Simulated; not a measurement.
# H2Cl+ (singlet): correlated methods under varied settings at distance Cl1–H2 = 2.891 Å

Aim: run H2Cl+ (singlet) at one geometry under a spread of methods and options, and see what each costs and gives.

The runs use an electronic-structure code, Gaussian basis; the settings change from run to run.

14 further runs of the same task are left out: 9 that didn't finish, 5 set aside as unsound or not needed. Runs told in other sessions of the task aren't counted.

## (1) The system

The geometry derives from a PBE0/def2-TZVP stationary point (not a proven minimum). One bond is set to the value named and the two fragments are kept rigid.

3 atoms, charge 1, spin multiplicity 1.

Atoms are counted from 1 here; the program's logs count them from 0.

Bond lengths: Cl1–H3 1.310 Å.

## (2) CASSCF(8,5)/def2-SVP

in.yaml reads:

```yaml
crystal:
  periodic: [false, false, false]
  atoms:
    - {symbol: Cl, position_ang: [0.000000, -0.076671, 0.031241]}
    - {symbol: H, position_ang: [0.000000, 1.884588, -2.092751]}
    - {symbol: H, position_ang: [0.000000, 0.812230, 0.993897]}
basis:
  gaussian: {orbitals: def2-SVP}
total_charge: 1
correlation: {active_space: {window: {electrons: 8, orbitals: 5}, states: [{multiplicity: 1, weights: [1, 1, 1, 1]}]}}
```

Launch:

```
dft run in.yaml --threads 1 --pin off --events-out ev --progress --plain --max-ram 2393MiB
```

Output:

```text
Functional definition: HF
  name "HF"
  cite "Fock, Z. Phys. 61, 126 (1930) doi:10.1007/BF01340294"
  parent pbe
  exchange = exact_x
  correlation = 0
415 factors; integrals over basis functions are off by at most 1.6e-7 eV
mean field evaluation 1: about -12514.3369 eV, gradient 2.6e1 eV
mean field evaluation 2: about -12514.3396 eV, gradient 2.6e1 eV
mean field evaluation 4: about -12516.6410 eV, gradient 1.6e0 eV
mean field evaluation 8: about -12516.6639 eV, gradient 6.0e-5 eV
mean field -12516.66394677 eV, -459.9789159442 hartree, gradient 2.2e-6 eV, S^2 0.000000; 0 other end points of the search recorded, 0 dependent functions left out
reference -12516.66394677 eV, -459.9789159442 hartree; 9, 9 occupied and 19, 19 virtual orbitals, 415 factors
state -12517.79523213 eV, -460.0204899146 hartree
state -12517.33833852 eV, -460.0036993839 hartree
state -12514.79123890 eV, -459.9100951995 hartree
state -12513.17615202 eV, -459.8507418514 hartree
Total energy: -12515.77524039 eV, -459.9462565873 hartree
```

Wall time 0.24 s (1 thread of INTEL XEON PLATINUM 8581C at 2.10GHz, shared host).

From the report: 25 determinants; active occupations (of the averaged states) 2.00, 1.75, 1.75, 1.75, 0.75.

## (3) CASSCF(8,6)/6-31G

in.yaml reads:

```yaml
crystal:
  periodic: [false, false, false]
  atoms:
    - {symbol: Cl, position_ang: [0.000000, -0.076671, 0.031241]}
    - {symbol: H, position_ang: [0.000000, 1.884588, -2.092751]}
    - {symbol: H, position_ang: [0.000000, 0.812230, 0.993897]}
basis:
  gaussian: {orbitals: 6-31G}
total_charge: 1
correlation: {active_space: {window: {electrons: 8, orbitals: 6}}}
output: {forces: true}
```

The command is unchanged.

Output:

```text
Functional definition: HF
  name "HF"
  cite "Fock, Z. Phys. 61, 126 (1930) doi:10.1007/BF01340294"
  parent pbe
  exchange = exact_x
  correlation = 0
205 factors; integrals over basis functions are off by at most 3.4e-4 eV
mean field evaluation 1: about -12516.6323 eV, gradient 2.5e1 eV
mean field evaluation 2: about -12516.6357 eV, gradient 2.5e1 eV
mean field evaluation 4: about -12519.1937 eV, gradient 1.0e0 eV
mean field evaluation 8: about -12519.2108 eV, gradient 4.9e-5 eV
mean field -12519.21084664 eV, -460.0725127881 hartree, gradient 4.0e-6 eV, S^2 0.000000; 0 other end points of the search recorded, 0 dependent functions left out
reference -12519.21084664 eV, -460.0725127881 hartree; 9, 9 occupied and 8, 8 virtual orbitals, 205 factors
state -12521.01080534 eV, -460.1386600501 hartree
the calculation of the forces begins
Total energy: -12521.01080534 eV, -460.1386600501 hartree
Atom 0 at     0.000000    -0.076671     0.031241 Å, force     0.000000    -0.023674    -1.502611 eV/Å
Atom 1 at     0.000000     1.884588    -2.092751 Å, force    -0.000000    -0.692962     0.770310 eV/Å
Atom 2 at     0.000000     0.812230     0.993897 Å, force    -0.000000     0.716635     0.732301 eV/Å
Dipole moment:     0.000000     0.542646     0.023816 e Å
```

It took 0.21 s on 1 thread of INTEL XEON PLATINUM 8581C at 2.10GHz, shared host.

From the report: 225 determinants; active occupations 2.00, 2.00, 1.97, 1.62, 0.38, 0.03.

## (4) CISD/cc-pVTZ-DK

Changes to in.yaml since step 3:

```diff
@@ -7,5 +7,4 @@
 basis:
-  gaussian: {orbitals: 6-31G}
+  gaussian: {orbitals: cc-pVTZ-DK}
 total_charge: 1
-correlation: {active_space: {window: {electrons: 8, orbitals: 6}}}
-output: {forces: true}
+correlation: {active_space: {ras: {orbitals: [9, 0, 53], electrons: 18, max_holes: 2, max_particles: 2}, fixed_orbitals: true}}
```

The command is unchanged.

Output:

```text
Functional definition: HF
  name "HF"
  cite "Fock, Z. Phys. 61, 126 (1930) doi:10.1007/BF01340294"
  parent pbe
  exchange = exact_x
  correlation = 0
340 factors; integrals over basis functions are off by at most 1.1e-3 eV
mean field evaluation 1: about -12557.0143 eV, gradient 2.8e1 eV
mean field evaluation 2: about -12557.0154 eV, gradient 2.8e1 eV
mean field evaluation 4: about -12559.5193 eV, gradient 1.7e0 eV
mean field evaluation 8: about -12559.5468 eV, gradient 1.6e-4 eV
mean field -12559.54677535 eV, -461.5548308274 hartree, gradient 4.9e-6 eV, S^2 0.000000; 0 other end points of the search recorded, 0 dependent functions left out
reference -12559.54677535 eV, -461.5548308274 hartree; 9, 9 occupied and 53, 53 virtual orbitals, 340 factors
state -12566.35327063 eV, -461.8049649156 hartree
Total energy: -12566.35327063 eV, -461.8049649156 hartree
Relativity: scalar
```

Run time: 7 s. Hardware: 1 thread of INTEL XEON PLATINUM 8581C at 2.10GHz, shared host.

From the report: 169,690 determinants.

## (5) CCSD(T)/aug-cc-pVDZ

in.yaml reads:

```yaml
crystal:
  periodic: [false, false, false]
  atoms:
    - {symbol: Cl, position_ang: [0.000000, -0.076671, 0.031241]}
    - {symbol: H, position_ang: [0.000000, 1.884588, -2.092751]}
    - {symbol: H, position_ang: [0.000000, 0.812230, 0.993897]}
basis:
  gaussian: {orbitals: aug-cc-pVDZ}
total_charge: 1
magnetization: {spin_polarized: false}
hamiltonian: {xc: {name: r2SCAN}}
correlation: {method: ccsd_t, electrons: outside_noble_gas}
output: {forces: true}
```

The command is unchanged.

Output:

```text
Functional definition: r2SCAN
  name "r2SCAN"
  cite "Furness, Kaplan, Ning, Perdew & Sun, J. Phys. Chem. Lett. 11, 8208 (2020) doi:10.1021/acs.jpclett.0c02405"
  cite "Furness, Kaplan, Ning, Perdew & Sun, J. Phys. Chem. Lett. 11, 9248 (2020) doi:10.1021/acs.jpclett.0c03077"
  parent r2scan
  parameter k0 = 0.174
  parameter k1 = 0.065
  parameter a1 = 4.9479
  exchange = r2scan_x(k0 = k0, k1 = k1, a1 = a1)
  correlation = r2scan_c
436 factors; integrals over basis functions are off by at most 6.5e-4 eV
mean field evaluation 1: about -12534.9041 eV, gradient 3.8e1 eV
mean field evaluation 2: about -12534.9032 eV, gradient 3.8e1 eV
mean field evaluation 4: about -12538.4774 eV, gradient 1.3e1 eV
mean field evaluation 8: about -12540.3372 eV, gradient 1.0e0 eV
mean field evaluation 16: about -12540.3345 eV, gradient 1.4e-4 eV
mean field evaluation 32: about -12526.1331 eV, gradient 1.4e-6 eV
mean field -12540.33451285 eV, -460.8487932032 hartree, gradient 4.8e-7 eV, S^2 0.000000; 3 other end points of the search recorded, 0 dependent functions left out; unrestricted orbitals would lower it
mean field evaluation 64: about -12521.9492 eV, gradient 2.6e-3 eV
unrestricted determinant -12521.94917007 eV, -460.1731443182 hartree, S^2 0.9181
5 core orbitals not correlated: weight in the atoms' cores, before any rotation towards them, 1.000 or more for the frozen orbitals, at most 0.000 for the correlated occupied ones
reference -12520.41333945 eV, -460.1167035836 hartree; 4, 4 occupied and 36, 36 virtual orbitals, 436 factors
second order -5.31096094 eV of doubles, -0.34837292 eV of singles
cycle   1  -5.30941739 eV  change   -2.8e-1 eV  update   1.1e-1
cycle   2  -5.63882829 eV  change   -3.3e-1 eV  update   5.6e-2
cycle   3  -5.60402504 eV  change    3.5e-2 eV  update   4.4e-2
cycle   4  -5.71010615 eV  change   -1.1e-1 eV  update   2.3e-2
cycle   5  -5.70664935 eV  change    3.5e-3 eV  update   1.3e-2
cycle   6  -5.71436735 eV  change   -7.7e-3 eV  update   3.4e-3
cycle   7  -5.71864417 eV  change   -4.3e-3 eV  update   1.3e-3
cycle   8  -5.71699779 eV  change    1.6e-3 eV  update   4.9e-4
cycle   9  -5.71709807 eV  change   -1.0e-4 eV  update   2.4e-4
cycle  10  -5.71731746 eV  change   -2.2e-4 eV  update   1.2e-4
cycle  11  -5.71726359 eV  change    5.4e-5 eV  update   4.6e-5
cycle  12  -5.71725911 eV  change    4.5e-6 eV  update   1.5e-5
cycle  13  -5.71726771 eV  change   -8.6e-6 eV  update   6.0e-6
cycle  14  -5.71726461 eV  change    3.1e-6 eV  update   2.6e-6
cycle  15  -5.71726363 eV  change    9.7e-7 eV  update   6.5e-7
cycle  16  -5.71726476 eV  change   -1.1e-6 eV  update   3.8e-7
perturbative correction -0.26067018 eV, -0.0095794524 hartree
WARN: these amplitudes may be one of several solutions (largest doubles amplitude 0.28, level shift 2.68 eV)
the calculation of the forces begins
Total energy: -12526.39127439 eV, -460.3363886407 hartree
Atom 0 at     0.000000    -0.076671     0.031241 Å, force     0.000000     0.631899    -1.183749 eV/Å
Atom 1 at     0.000000     1.884588    -2.092751 Å, force    -0.000000    -0.884392     0.997121 eV/Å
Atom 2 at     0.000000     0.812230     0.993897 Å, force     0.000000     0.252493     0.186628 eV/Å
Dipole moment:    -0.000000     0.688594    -0.339378 e Å
```

Run time: 3.3 s. Hardware: 1 thread of INTEL XEON PLATINUM 8581C at 2.10GHz, shared host.

From the report: correlation -5.9779 eV; T1 0.023; largest double amplitude 0.28. The orbitals are Kohn-Sham ones, so correlation energy and T1 don't compare with those on Hartree-Fock orbitals. The report flags that the cluster equations may have other roots.

## (6) CCSDT(Q) on UHF/cc-pVDZ

in.yaml reads:

```yaml
crystal:
  periodic: [false, false, false]
  atoms:
    - {symbol: Cl, position_ang: [0.000000, -0.076671, 0.031241]}
    - {symbol: H, position_ang: [0.000000, 1.884588, -2.092751]}
    - {symbol: H, position_ang: [0.000000, 0.812230, 0.993897]}
basis:
  gaussian: {orbitals: cc-pVDZ}
total_charge: 1
magnetization: {spin_polarized: true, initial_magnetization: 0}
correlation: {method: ccsdt_q, electrons: valence}
output: {forces: true}
```

Same command.

Output:

```text
Functional definition: HF
  name "HF"
  cite "Fock, Z. Phys. 61, 126 (1930) doi:10.1007/BF01340294"
  parent pbe
  exchange = exact_x
  correlation = 0
490 factors; integrals over basis functions are off by at most 1.4e-7 eV
mean field evaluation 1: about -12518.2581 eV, gradient 1.8e1 eV
mean field evaluation 2: about -12518.2788 eV, gradient 1.8e1 eV
mean field evaluation 4: about -12520.6907 eV, gradient 1.0e0 eV
mean field evaluation 8: about -12520.7207 eV, gradient 6.2e-5 eV
mean field evaluation 16: about -12521.5948 eV, gradient 2.6e0 eV
mean field evaluation 32: about -12521.8569 eV, gradient 6.5e-2 eV
mean field evaluation 64: about -12521.8571 eV, gradient 1.7e-6 eV
mean field evaluation 96: about -12521.6623 eV, gradient 6.4e-1 eV
mean field evaluation 128: about -12521.6095 eV, gradient 4.0e0 eV
mean field evaluation 160: about -12518.1263 eV, gradient 1.6e1 eV
mean field evaluation 192: about -12521.8567 eV, gradient 9.0e-2 eV
mean field evaluation 224: about -12519.5652 eV, gradient 1.4e-1 eV
mean field evaluation 256: about -12521.6511 eV, gradient 3.1e0 eV
mean field evaluation 288: about -12520.7128 eV, gradient 8.3e-2 eV
mean field evaluation 320: about -12517.3962 eV, gradient 4.9e0 eV
mean field evaluation 352: about -12520.7212 eV, gradient 1.8e-1 eV
mean field evaluation 384: about -12521.8571 eV, gradient 1.2e-3 eV
mean field evaluation 416: about -12521.2728 eV, gradient 5.6e0 eV
mean field -12521.85712971 eV, -460.1697618973 hartree, gradient 1.2e-6 eV, S^2 0.922033; 14 other end points of the search recorded, 0 dependent functions left out
determinant -12521.85712971 eV, -460.1697618973 hartree, with singles and doubles -12525.79737193 eV, -460.3145631279 hartree
determinant -12521.64730244 eV, -460.1620508874 hartree, with singles and doubles -12525.40540263 eV, -460.3001585218 hartree
determinant -12520.72074075 eV, -460.1280003734 hartree, with singles and doubles -12525.79852016 eV, -460.3146053247 hartree
determinant -12519.56525227 eV, -460.0855369549 hartree, with singles and doubles -12524.12841041 eV, -460.2532299233 hartree
determinant -12521.85712971 eV, -460.1697618973 hartree, with singles and doubles -12525.84294948 eV, -460.3162380720 hartree
determinant -12521.64730244 eV, -460.1620508874 hartree, with singles and doubles -12525.40546491 eV, -460.3001608109 hartree
determinant -12520.72074075 eV, -460.1280003734 hartree, with singles and doubles -12525.80043337 eV, -460.3146756339 hartree
5 core orbitals not correlated: weight in the atoms' cores, before any rotation towards them, 1.000 or more for the frozen orbitals, at most 0.000 for the correlated occupied ones
reference -12521.85712971 eV, -460.1697618973 hartree; 4, 4 occupied and 19, 19 virtual orbitals, 490 factors
second order -3.28714310 eV of doubles, -0.00000000 eV of singles
cycle   1  -3.70978514 eV  change   -4.2e-1 eV  update   6.0e-2
cycle   2  -3.94266385 eV  change   -2.3e-1 eV  update   3.0e-2
cycle   3  -3.96913014 eV  change   -2.6e-2 eV  update   2.6e-2
cycle   4  -3.98654011 eV  change   -1.7e-2 eV  update   2.3e-2
cycle   5  -4.00662788 eV  change   -2.0e-2 eV  update   1.3e-2
cycle   6  -4.01199711 eV  change   -5.4e-3 eV  update   9.3e-3
cycle   7  -4.02465174 eV  change   -1.3e-2 eV  update   8.9e-3
cycle   8  -4.07965236 eV  change   -5.5e-2 eV  update   8.5e-3
cycle   9  -4.13353586 eV  change   -5.4e-2 eV  update   6.9e-3
cycle  10  -4.19858144 eV  change   -6.5e-2 eV  update   4.8e-3
cycle  11  -4.17517599 eV  change    2.3e-2 eV  update   3.7e-3
cycle  12  -4.19679966 eV  change   -2.2e-2 eV  update   3.3e-3
cycle  13  -4.19971884 eV  change   -2.9e-3 eV  update   1.4e-3
cycle  14  -4.20083209 eV  change   -1.1e-3 eV  update   8.5e-4
cycle  15  -4.20307718 eV  change   -2.2e-3 eV  update   4.5e-4
cycle  16  -4.20290571 eV  change    1.7e-4 eV  update   2.4e-4
cycle  17  -4.20292746 eV  change   -2.2e-5 eV  update   1.0e-4
cycle  18  -4.20282622 eV  change    1.0e-4 eV  update   4.2e-5
cycle  19  -4.20279366 eV  change    3.3e-5 eV  update   2.2e-5
cycle  20  -4.20283648 eV  change   -4.3e-5 eV  update   1.0e-5
cycle  21  -4.20284498 eV  change   -8.5e-6 eV  update   4.5e-6
cycle  22  -4.20284325 eV  change    1.7e-6 eV  update   2.4e-6
cycle  23  -4.20283863 eV  change    4.6e-6 eV  update   1.2e-6
cycle  24  -4.20283725 eV  change    1.4e-6 eV  update   3.9e-7
cycle  25  -4.20283615 eV  change    1.1e-6 eV  update   2.9e-7
cycle  26  -4.20283524 eV  change    9.1e-7 eV  update   2.1e-7
cycle  27  -4.20283551 eV  change   -2.7e-7 eV  update   1.1e-7
perturbative correction -0.02483850 eV, -0.0009127982 hartree
WARN: these amplitudes may be one of several solutions (largest doubles amplitude 0.55, level shift 0.00 eV)
the calculation of the forces begins
Total energy: -12526.08480372 eV, -460.3251260516 hartree
Atom 0 at     0.000000    -0.076671     0.031241 Å, force     0.000000     0.599740    -1.072810 eV/Å
Atom 1 at     0.000000     1.884588    -2.092751 Å, force    -0.000000    -0.806934     0.894995 eV/Å
Atom 2 at     0.000000     0.812230     0.993897 Å, force    -0.000000     0.207194     0.177815 eV/Å
Dipole moment:     0.000000     0.623829    -0.204383 e Å
```

Run time: 20 s. Hardware: 1 thread of INTEL XEON PLATINUM 8581C at 2.10GHz, shared host; peak memory 0.27 GiB.

From the report: ⟨S²⟩ of the determinant 0.922 (pure singlet: 0.00); correlation -4.2277 eV; T1 0.128; largest double amplitude 0.55. The determinant of CCSDT(Q) (⟨S²⟩ 0.92) is far from a pure spin state, so its energy mixes those of several spin states; high orders of coupled cluster remove much of that, low ones don't. The report flags that the cluster equations may have other roots.

## (7) All runs side by side

Where basis and cores are those of an earlier FCI/6-31G run (-12521.7612 eV), and the records show the same count of frozen orbitals and kind of state, the miss against it is given; a blank cell means that this couldn't be shown. † marks a result that the program doubts.

```csv
level,correlated,functions,energy (eV),from FCI (meV),time
"CASSCF(8,5)/def2-SVP (mean of several states)",,28,-12515.7752,,0.24 s
"CASSCF(8,6)/6-31G",,17,-12521.0108,750.4,0.21 s
CISD/cc-pVTZ-DK,all,62,-12566.3533,,7 s
CCSD(T)/aug-cc-pVDZ (on r2SCAN orbitals) †,outside noble gas,45,-12526.3913,,3.3 s
CCSDT(Q) on UHF/cc-pVDZ †,valence,28,-12526.0848,,20 s
```

## (8) Results

| quantity | value |
| --- | --- |
| runs | 5 |
| quickest | CASSCF(8,6)/6-31G, 0.21 s |
| slowest | CCSDT(Q) on UHF/cc-pVDZ †, 20 s |

In words: Total energies in different bases, with other cores or another treatment of relativity can't be set against each other. CCSDT(Q) on UHF/cc-pVDZ † took 95 times as long as CASSCF(8,6)/6-31G; the jobs differ in more than the method. Hartree-Fock, CASSCF and CASCI lack dynamic correlation by design.

Hardware for the timed runs behind this: one thread of Intel Xeon Platinum 8581C. The machines were shared, and the program was a development build.
